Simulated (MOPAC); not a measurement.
# C4H10 (isobutane) at MNDOD

Aim: the adiabatic ionisation energy of C4H10 (isobutane) at MNDOD, from 2 runs. 

The results are computed with MOPAC 23.2.5.

**What was measured.**

From NIST CCCBDB, for the gas: dipole moment 0.13 D.

Active Thermochemical Tables quotes, for the gas at 298.15 K: heat of formation -32.4 kcal/mol.

The results are compared with them further down.

**1. The structure to begin with**

C4H10 has 14 atoms, charge 0, and is taken as a singlet. SMILES: `CC(C)C`. All atoms were displaced at random from a relaxed shape. The run starts from this shape.

Bond lengths: C1–C2 1.541 Å, C2–C3 1.513 Å, C2–C4 1.522 Å, C1–H5 1.091 Å, C1–H6 1.099 Å, C1–H7 1.086 Å, C2–H8 1.110 Å, C3–H9 1.100 Å, C3–H10 1.089 Å, C3–H11 1.102 Å, C4–H12 1.092 Å, C4–H13 1.107 Å, C4–H14 1.102 Å. Some angles: C1–C2–C3 111.3°, C1–C2–C4 110.5°, C3–C2–C4 112.4°, C1–C2–H8 107.0°, C3–C2–H8 107.4°, C4–C2–H8 108.0°, C2–C1–H5 111.2°, C2–C1–H6 110.3°, C2–C1–H7 109.6°, C2–C3–H9 110.2°.

**2. A structure relaxation at MNDOD**

job.mop reads:

```
MNDOD CYCLES=300 DISP BONDS GNORM=0.02 GRADIENTS AUX(PRECISION=6) T=10M THREADS=1
optimise of C4H10
CC(C)C
C     -0.522888 +1     1.084289 +1    -0.818213 +1
C     -0.314916 +1    -0.019077 +1     0.237282 +1
C      0.854877 +1     0.298365 +1     1.142540 +1
C     -0.175814 +1    -1.378469 +1    -0.434054 +1
H     -1.397475 +1     0.877669 +1    -1.437392 +1
H     -0.668962 +1     2.057648 +1    -0.328520 +1
H      0.346880 +1     1.137349 +1    -1.466660 +1
H     -1.228103 +1    -0.039686 +1     0.868838 +1
H      1.786307 +1     0.344353 +1     0.558821 +1
H      1.002577 +1    -0.475393 +1     1.894453 +1
H      0.754677 +1     1.277281 +1     1.638242 +1
H     -0.059062 +1    -2.158621 +1     0.321340 +1
H      0.720851 +1    -1.407504 +1    -1.082156 +1
H     -1.048236 +1    -1.633440 +1    -1.057549 +1
```

Started as:

```
mopac job.mop
```

job.out:

```text
MOPAC v23.2.5
MNDOD CALCULATION RESULTS
[...]
 *  GNORM      - EXIT WHEN GRADIENT NORM DROPS BELOW 0.020
[...]
           Empirical Formula: C4 H10  =    14 atoms
      MOLECULAR POINT GROUP   :   C3v
[...]
 CYCLE:     1 TIME:   0.000 TIME LEFT: 10.00M  GRAD.:    57.207 HEAT: -24.38215
[...]
 CYCLE:    54 TIME:   0.000 TIME LEFT: 10.00M  GRAD.:     0.022 HEAT: -26.77129
[...]
     SCF FIELD WAS ACHIEVED
[...]
                              SUM =        -26.77129 KCAL/MOL = FINAL HEAT OF FORMATION
          TOTAL ENERGY            =       -654.46058 EV
          ELECTRONIC ENERGY       =      -2490.49410 EV
          CORE-CORE REPULSION     =       1836.03352 EV
          COSMO AREA              =        115.69 SQUARE ANGSTROMS
          COSMO VOLUME            =        103.42 CUBIC ANGSTROMS
          GRADIENT NORM           =          0.02184          =       0.00584 PER ATOM
          IONIZATION POTENTIAL    =         12.120114 EV
          HOMO LUMO ENERGIES (EV) =        -12.120  3.386
          NO. OF FILLED LEVELS    =         13
          MOLECULAR WEIGHT        =         58.1230         POINT GROUP:  C3v
[...]
              NET ATOMIC CHARGES AND DIPOLE CONTRIBUTIONS
  ATOM NO.   TYPE          CHARGE      No. of ELECS.   s-Pop       p-Pop
    1          C           0.042703        3.9573     1.22121     2.73608
    2          C          -0.082285        4.0823     1.22075     2.86153
    3          C           0.042717        3.9573     1.22122     2.73606
    4          C           0.042709        3.9573     1.22120     2.73609
    5          H          -0.007079        1.0071     1.00708
    6          H          -0.007055        1.0071     1.00705
    7          H          -0.005483        1.0055     1.00548
    8          H           0.012993        0.9870     0.98701
    9          H          -0.005491        1.0055     1.00549
   10          H          -0.007055        1.0071     1.00705
   11          H          -0.007051        1.0071     1.00705
   12          H          -0.007045        1.0070     1.00705
[...]
 DIPOLE           X         Y         Z       TOTAL
 POINT-CHG.     0.056     0.002    -0.038     0.068
 HYBRID        -0.058    -0.002     0.040     0.071
 SUM           -0.002    -0.000     0.002     0.003
[...]
 * JOB ENDED NORMALLY *
[...]
```

It took 0.18 s on 1 thread of Arm Neoverse N1, shared host.

Step by step:

```
step  energy from the first frame kept (eV)  largest force (eV/Å)
   0                                 0.0000                0.9948
   3                                -0.0722                0.5897
   6                                -0.0913                0.2683
   9                                -0.0971                0.3045
  12                                -0.1024                0.1241
  15                                -0.1034                0.0415
  18                                -0.1035                0.0223
  21                                -0.1036                0.0076
  24                                -0.1036                0.0060
  27                                -0.1036                0.0024
  30                                -0.1036                0.0030
  33                                -0.1036                0.0040
  36                                -0.1036                0.0009
  39                                -0.1036                0.0076
  42                                -0.1036                0.0013
  45                                -0.1036                0.0008
  48                                -0.1036                0.0005
  51                                -0.1036                0.0005
  53                                -0.1036                0.0005
```

After the run. Bond lengths: C1–C2 1.541 Å, C2–C3 1.541 Å, C2–C4 1.541 Å, C1–H5 1.109 Å, C1–H6 1.109 Å, C1–H7 1.109 Å, C2–H8 1.121 Å, C3–H9 1.109 Å, C3–H10 1.109 Å, C3–H11 1.109 Å, C4–H12 1.109 Å, C4–H13 1.109 Å, C4–H14 1.109 Å. Some angles: C1–C2–C3 112.3°, C1–C2–C4 112.3°, C3–C2–C4 112.3°, C1–C2–H8 106.5°, C3–C2–H8 106.5°, C4–C2–H8 106.5°, C2–C1–H5 111.1°, C2–C1–H6 111.1°, C2–C1–H7 112.2°, C2–C3–H9 112.2°.

**3. The doublet cation: a structure relaxation at MNDOD**

calc.mop reads:

```
mndod disp charge=1 gnorm=0.05 doublet cycles=300 aux(precision=9) threads=1
C4H10, MNDOD

C     -0.531967 +1     1.100165 +1    -0.825840 +1
C     -0.300329 +1    -0.012829 +1     0.214881 +1
C      0.880269 +1     0.302342 +1     1.154251 +1
C     -0.173819 +1    -1.404085 +1    -0.436090 +1
H     -1.433089 +1     0.891881 +1    -1.438309 +1
H     -0.693895 +1     2.080309 +1    -0.332190 +1
H      0.326381 +1     1.211127 +1    -1.518852 +1
H     -1.218942 +1    -0.044218 +1     0.857242 +1
H      1.844612 +1     0.359628 +1     0.610116 +1
H      0.983418 +1    -0.474387 +1     1.939497 +1
H      0.729269 +1     1.271160 +1     1.673089 +1
H     -0.082961 +1    -2.197921 +1     0.333416 +1
H      0.711317 +1    -1.477192 +1    -1.099802 +1
H     -1.070214 +1    -1.642404 +1    -1.044529 +1
```

Started as:

```
mopac calc.mop
```

calc.out:

```text
MOPAC v23.2.5
MNDOD CALCULATION RESULTS
[...]
 *  GNORM      - EXIT WHEN GRADIENT NORM DROPS BELOW 0.050
[...]
           Empirical Formula: C4 H10  =    14 atoms
      MOLECULAR POINT GROUP   :   C3v
[...]
 CYCLE:     1 TIME:   0.000 TIME LEFT:  2.00D  GRAD.:   166.342 HEAT:  244.3946
[...]
 CYCLE:    76 TIME:   0.000 TIME LEFT:  2.00D  GRAD.:     0.034 HEAT:  228.5146
[...]
     SCF FIELD WAS ACHIEVED
[...]
                              SUM =        228.51463 KCAL/MOL = FINAL HEAT OF FORMATION
          TOTAL ENERGY            =       -643.39055 EV
          ELECTRONIC ENERGY       =      -2439.41882 EV
          CORE-CORE REPULSION     =       1796.02826 EV
          COSMO AREA              =        118.40 SQUARE ANGSTROMS
          COSMO VOLUME            =        106.97 CUBIC ANGSTROMS
          GRADIENT NORM           =          0.03427          =       0.00916 PER ATOM
          IONIZATION POTENTIAL    =         16.952011 EV
          ALPHA SOMO LUMO (EV)    =        -16.952 -6.080
          BETA  SOMO LUMO (EV)    =        -18.286 -8.914
          NO. OF ALPHA ELECTRONS  =         13
          NO. OF BETA  ELECTRONS  =         12
          MOLECULAR WEIGHT        =         58.1230         POINT GROUP:  Cs
[...]
              NET ATOMIC CHARGES AND DIPOLE CONTRIBUTIONS
  ATOM NO.   TYPE          CHARGE      No. of ELECS.   s-Pop       p-Pop
    1          C           0.208216        3.7918     1.30766     2.48412
    2          C           0.090819        3.9092     1.30255     2.60663
    3          C          -0.032817        4.0328     1.22482     2.80800
    4          C          -0.032919        4.0329     1.22479     2.80813
    5          H           0.080878        0.9191     0.91912
    6          H           0.080891        0.9191     0.91911
    7          H           0.082797        0.9172     0.91720
    8          H           0.102745        0.8973     0.89726
    9          H           0.061507        0.9385     0.93849
   10          H           0.093525        0.9065     0.90648
   11          H           0.054654        0.9453     0.94535
   12          H           0.093579        0.9064     0.90642
[...]
 DIPOLE           X         Y         Z       TOTAL
 POINT-CHG.    -0.981     1.407    -0.860     1.918
 HYBRID        -0.164     0.031     0.076     0.183
 SUM           -1.145     1.437    -0.784     1.998
[...]
                    (S**2)  =    0.754805
[...]
 * JOB ENDED NORMALLY *
[...]
```

Wall time 0.31 s (1 thread of Arm Neoverse N1, shared host).

Step by step:

```
step  energy from the first frame kept (eV)  largest force (eV/Å)
   0                                 0.0000                5.8967
   4                                -0.4388                0.4369
   8                                -0.4632                0.1618
  12                                -0.4753                0.1948
  16                                -0.4779                0.0635
  20                                -0.4781                0.0129
  24                                -0.4785                0.0353
  28                                -0.4860                0.3115
  32                                -0.5209                0.3810
  36                                -0.5882                0.3625
  40                                -0.6723                0.2393
  44                                -0.6848                0.0739
  48                                -0.6873                0.0401
  52                                -0.6881                0.0116
  56                                -0.6882                0.0100
  60                                -0.6883                0.0095
  64                                -0.6885                0.0157
  68                                -0.6882                0.0436
  72                                -0.6886                0.0015
  75                                -0.6886                0.0009
```

After the run. Bond lengths: C2–C3 1.506 Å, C2–C4 1.506 Å, C1–H5 1.095 Å, C1–H6 1.095 Å, C1–H7 1.095 Å, C2–H8 1.111 Å, C3–H9 1.109 Å, C3–H10 1.118 Å, C3–H11 1.109 Å, C4–H12 1.118 Å, C4–H13 1.109 Å, C4–H14 1.109 Å. Some angles: C3–C2–C4 120.0°, C2–C3–H9 113.5°, C2–C3–H10 107.2°, C2–C3–H11 112.7°, C3–C2–H8 114.9°, C4–C2–H8 114.9°, C2–C4–H12 107.2°, C2–C4–H13 113.5°, C2–C4–H14 112.7°, H9–C3–H10 107.5°. A long bond or contact: C1–C2 1.933 Å.

**4. Summary of results**

Level: MNDOD.

| quantity | value |
| --- | --- |
| run 1, MNDOD: total energy at the end | -24.05098 Eh |
| run 1, MNDOD: dipole moment | 0.00 D |
| run 1, MNDOD: HOMO energy | -12.12 eV |
| run 1, MNDOD: LUMO energy | 3.39 eV |
| run 1, MNDOD: HOMO–LUMO gap | 15.51 eV |
| run 1, MNDOD: heat of formation | -26.8 kcal/mol |
| doublet cation: total energy at the end | -23.64417 Eh |
| doublet cation: HOMO energy (over α and β) | -16.95 eV |
| doublet cation: LUMO energy (over α and β) | -8.91 eV |
| doublet cation: heat of formation | 228.5 kcal/mol |
| doublet cation: ⟨S²⟩ | 0.755 |
| adiabatic ionisation energy (to the doublet cation, no zero-point term) | 11.070 eV |

What this shows: The adiabatic ionisation energy (to the doublet cation, no zero-point term) is 11.07 eV (1068 kJ/mol). The optimisation (run 1, MNDOD) took 53 steps and changed the energy by -0.104 eV. Experiment gives 0.13 D for the dipole moment (NIST CCCBDB), so the computed value is 0.13 D (98 %) too low. The measured heat of formation at 298 K is -32.4 kcal/mol (Active Thermochemical Tables); the method is off by +5.6 kcal/mol. The optimisation (doublet cation) took 75 steps and changed the energy by -0.689 eV.
